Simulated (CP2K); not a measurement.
# SiH3Cl (chlorosilane) at PBE0/aug-cc-pVDZ

Aim: the energy change on altering one bond length of SiH3Cl (chlorosilane) at PBE0/aug-cc-pVDZ, from 2 runs. 

The results are computed with CP2K 2026.2.

4 further runs of the same task are left out: 3 that didn't finish, 1 set aside as unsound or not needed.

**Measured values to compare with.**

NIST CCCBDB quotes, for the gas: dipole moment 1.31 D.

How close the calculation comes is told below.

### 1 The structure to begin with

SiH3Cl has 5 atoms, charge 0, and is taken as a singlet. As SMILES, `[SiH3]Cl`. Geometry: relaxed at PBE0-D4/def2-TZVP.

Bond lengths: Si1–Cl2 2.054 Å, Si1–H3 1.481 Å, Si1–H4 1.481 Å, Si1–H5 1.481 Å. Angles: Cl2–Si1–H3 108.5°, Cl2–Si1–H4 108.5°, Cl2–Si1–H5 108.5°, H3–Si1–H4 110.4°, H3–Si1–H5 110.4°, H4–Si1–H5 110.4°.

### 2 A single-point energy at PBE0/aug-cc-pVDZ

The input, molecule.inp:

```
&GLOBAL
 PROJECT molecule
 RUN_TYPE ENERGY
 PRINT_LEVEL MEDIUM
&END

&FORCE_EVAL
 METHOD Quickstep
 &DFT
  BASIS_SET_FILE_NAME ./aug_cc_pvdz.basis
  POTENTIAL_FILE_NAME POTENTIAL
  &QS
   METHOD GAPW
   EPS_DEFAULT 1.0E-10
  &END
  &MGRID
   CUTOFF 280
   REL_CUTOFF 50
   NGRIDS 4
  &END
  # cluster boundary conditions
  &POISSON
   PERIODIC NONE
   POISSON_SOLVER MULTIPOLE
  &END
  # self-consistent field
  &SCF
   SCF_GUESS ATOMIC
   EPS_SCF 1.0E-07
   MAX_SCF 150
   ADDED_MOS 3
   &DIAGONALIZATION
    ALGORITHM STANDARD
   &END
   &MIXING
    METHOD DIRECT_P_MIXING
    ALPHA 0.4
   &END
  &END
  &XC
   &XC_FUNCTIONAL
    &HYB_GGA_XC_PBEH
    &END
   &END
   &HF
    FRACTION 0.25
    &SCREENING
     EPS_SCHWARZ 1.0E-10
    &END
    &MEMORY
     MAX_MEMORY 1050
    &END
   &END
  &END
  &PRINT
   &MOMENTS
    PERIODIC F
    REFERENCE COM
    MAX_MOMENT 1
   &END
   &MO ON
    ENERGIES T
    OCCUPATION_NUMBERS T
    NDIGITS 6
    &EACH
     QS_SCF 0
    &END
    ADD_LAST NUMERIC
   &END
   &LOWDIN ON
   &END
   &HIRSHFELD OFF
   &END
  &END
 &END
 &SUBSYS
  # vacuum box
  &CELL
   ABC 11.4 10.7 11
   PERIODIC NONE
  &END
  &COORD
   UNIT bohr
   Si    -0.2116493     0.0351489    -0.0583925
   Cl     3.4738835    -0.9703744     0.6234206
   H     -1.7969406    -0.9227533     2.0392035
   H     -1.0104366    -1.1068126    -2.4848009
   H     -0.3605597     2.8258964    -0.1978543
  &END
  &TOPOLOGY
   &CENTER_COORDINATES
   &END
  &END
  &KIND Si
   BASIS_SET aug-cc-pVDZ
   POTENTIAL ALL
   LEBEDEV_GRID 194
   RADIAL_GRID 100
  &END
  &KIND Cl
   BASIS_SET aug-cc-pVDZ
   POTENTIAL ALL
   LEBEDEV_GRID 194
   RADIAL_GRID 100
  &END
  &KIND H
   BASIS_SET aug-cc-pVDZ
   POTENTIAL ALL
   LEBEDEV_GRID 194
   RADIAL_GRID 100
  &END
 &END
&END
```

On the command line:

```console
$ OMP_NUM_THREADS=1 cp2k.psmp -i molecule.inp -o molecule.out
```

The program printed:

```text
CP2K| version string:                                       CP2K version 2026.2
[...]
 GLOBAL| Method name                                                        CP2K
[...]
 GLOBAL| Run type                                                         ENERGY
[...]
 DFT| Spin restricted Kohn-Sham (RKS) calculation                            RKS
 DFT| Multiplicity                                                             1
[...]
 DFT| Charge                                                                   0
[...]
 FUNCTIONAL| HYB_GGA_XC_PBEH:
[...]
 QS| Method:                                                                GAPW
[...]
 QS| Density cutoff [a.u.]:                                                140.0
[...]
 QS| Relative density cutoff [a.u.]:                                        25.0
[...]
                             - Atoms:                                          5
[...]
                             - Spherical basis functions:                     81
[...]
 Number of electrons:                                                         34
[...]
     1 P_Mix/Diag. 0.40E+00    8.7     0.94506866      -751.3609636674 -7.51E+02
[...]
    14 DIIS/Diag.  0.62E-07    1.7     0.00000009      -751.2563764181  7.96E-13
  *** SCF run converged in    14 steps ***
[...]
  Overlap energy of the core charge distribution:               0.00000011267289
  Self energy of the core charge distribution:               -328.73425551804496
  Core Hamiltonian energy:                                   -426.04047115803638
  Hartree energy:                                              79.59535932601212
  Exchange-correlation energy:                                 -6.79893257198087
  Hartree-Fock Exchange energy:                               -12.24331928996026
[...]
                     Mulliken Population Analysis
 #  Atom  Element  Kind  Atomic population                           Net charge
       1     Si       1         14.077062                             -0.077062
       2     Cl       2         17.382814                             -0.382814
       3     H        3          0.846944                              0.153056
       4     H        3          0.846754                              0.153246
       5     H        3          0.846426                              0.153574
 # Total charge                             34.000000                 -0.000000
[...]
  Dipole moment [Debye]
    X= -0.1341929E+01 Y=  0.3711047E+00 Z= -0.2503493E+00  Total=      1.4146258
 ENERGY| Total FORCE_EVAL ( QS ) energy [hartree]           -751.256376418075774
[...]
```

Run time: 32 s. Hardware: 1 thread of Arm Neoverse V1, shared host; peak memory 0.75 GiB.

### 3 The distorted shape at the same level

The input, molecule.xyz:

```xyz
5

Si    -0.017442    -1.753530     0.057658
Cl     1.932858    -2.285630     0.418458
H     -0.856342    -2.260430     1.167658
H     -0.440142    -2.357830    -1.226342
H     -0.190800     1.495400    -0.104700
```

The input, molecule.inp:

```
&global
   project_name molecule
   run_type ENERGY
   print_level MEDIUM
&end global

&force_eval
   method Quickstep
   &dft
      basis_set_file_name ./aug_cc_pvdz.basis
      potential_file_name POTENTIAL
      &qs
         method GAPW
         eps_default 1.0E-10
      &end qs
      ! real-space grids
      &mgrid
         cutoff 280
         rel_cutoff 50
         ngrids 4
      &end mgrid
      &poisson
         periodic NONE
         poisson_solver MULTIPOLE
      &end poisson
      ! SCF settings
      &scf
         scf_guess ATOMIC
         eps_scf 1.0E-07
         max_scf 150
         added_mos 10
         &diagonalization
            algorithm STANDARD
         &end diagonalization
         &mixing
            method DIRECT_P_MIXING
            alpha 0.4
         &end mixing
      &end scf
      &xc
         &xc_functional
            &hyb_gga_xc_pbeh
            &end hyb_gga_xc_pbeh
         &end xc_functional
         &hf
            fraction 0.25
            &screening
               eps_schwarz 1.0E-10
            &end screening
            &memory
               max_memory 1050
            &end memory
         &end hf
      &end xc
      ! extra output
      &print
         &moments
            periodic F
            reference COM
            max_moment 1
         &end moments
         &mo ON
            energies T
            occupation_numbers T
            ndigits 6
            &each
               qs_scf 0
            &end each
            add_last NUMERIC
         &end mo
         &lowdin ON
         &end lowdin
         &hirshfeld OFF
         &end hirshfeld
      &end print
   &end dft
   &subsys
      ! box in angstrom
      &cell
         abc 11.4 12.5 11
         periodic NONE
      &end cell
      &topology
         coord_file_name molecule.xyz
         coord_file_format XYZ
         &center_coordinates
         &end center_coordinates
      &end topology
      &kind Si
         basis_set aug-cc-pVDZ
         potential ALL
         lebedev_grid 194
         radial_grid 100
      &end kind
      &kind Cl
         basis_set aug-cc-pVDZ
         potential ALL
         lebedev_grid 194
         radial_grid 100
      &end kind
      &kind H
         basis_set aug-cc-pVDZ
         potential ALL
         lebedev_grid 194
         radial_grid 100
      &end kind
   &end subsys
&end force_eval
```

On the command line:

```console
$ OMP_NUM_THREADS=1 cp2k.psmp -i molecule.inp > molecule.out 2>&1
```

The program printed:

```text
CP2K| version string:                                       CP2K version 2026.2
[...]
 GLOBAL| Method name                                                        CP2K
[...]
 GLOBAL| Run type                                                         ENERGY
[...]
 GENERATE| WARNING:: No connections detected for Hydrogen - Atom Nr:         5 !
 GENERATE|  Preliminary Number of Bonds generated:                             0
 GENERATE|  Achieved consistency in connectivity generation.
[...]
 DFT| Spin restricted Kohn-Sham (RKS) calculation                            RKS
 DFT| Multiplicity                                                             1
[...]
 DFT| Charge                                                                   0
[...]
 FUNCTIONAL| HYB_GGA_XC_PBEH:
[...]
 QS| Method:                                                                GAPW
[...]
 QS| Density cutoff [a.u.]:                                                140.0
[...]
 QS| Relative density cutoff [a.u.]:                                        25.0
[...]
                             - Atoms:                                          5
[...]
                             - Spherical basis functions:                     81
[...]
 Number of electrons:                                                         34
[...]
     1 P_Mix/Diag. 0.40E+00    8.7     0.89994041      -751.1724609364 -7.51E+02
[...]
    23 DIIS/Diag.  0.79E-07    1.9     0.00000004      -751.0912761568 -6.82E-13
  *** SCF run converged in    23 steps ***
[...]
  Overlap energy of the core charge distribution:               0.00000007735344
  Self energy of the core charge distribution:               -328.73425551804496
  Core Hamiltonian energy:                                   -426.31051176177283
  Hartree energy:                                              79.87786003554066
  Exchange-correlation energy:                                 -6.66552209834723
  Hartree-Fock Exchange energy:                               -12.18396128934220
[...]
                     Mulliken Population Analysis
 #  Atom  Element  Kind  Atomic population                           Net charge
       1     Si       1         13.887759                              0.112241
       2     Cl       2         17.313201                             -0.313201
       3     H        3          0.826862                              0.173138
       4     H        3          0.826678                              0.173322
       5     H        3          1.145500                             -0.145500
 # Total charge                             34.000000                 -0.000000
[...]
  Dipole moment [Debye]
    X= -0.7641133E+00 Y= -0.2251613E+01 Z= -0.4210508E-01  Total=      2.3781090
 ENERGY| Total FORCE_EVAL ( QS ) energy [hartree]           -751.091276156756294
[...]
```

Run time: 52 s. Hardware: 1 thread of Arm Neoverse V1, shared host; peak memory 0.85 GiB.

### 4 Summary of results

Level: PBE0/aug-cc-pVDZ.

```
                                                          quantity          value
                                         first shape: total energy  -751.25638 Eh
                                        first shape: dipole moment         1.41 D
                                          first shape: HOMO energy       -9.01 eV
                                          first shape: LUMO energy       -0.41 eV
                                        first shape: HOMO–LUMO gap        8.60 eV
                                     distorted shape: total energy  -751.09128 Eh
                                    distorted shape: dipole moment         2.38 D
                                      distorted shape: HOMO energy       -6.72 eV
                                      distorted shape: LUMO energy       -4.05 eV
                                    distorted shape: HOMO–LUMO gap        2.67 eV
energy change with the Si1–H5 bond stretched from 1.481 to 3.258 Å       4.493 eV
```

**Reading.** One bond (distorted shape) is far stretched, which a spin-restricted single reference describes badly; a broken-symmetry solution may lie lower. With the Si1–H5 bond stretched from 1.481 to 3.258 Å the energy rises by 4.49 eV (104 kcal/mol). The first shape isn't relaxed at this level, so the change isn't measured from a minimum. A restricted reference can't describe the breaking bond well at this length. The measured dipole moment is 1.31 D (NIST CCCBDB); the computed value is 0.10 D (8 %) too high.
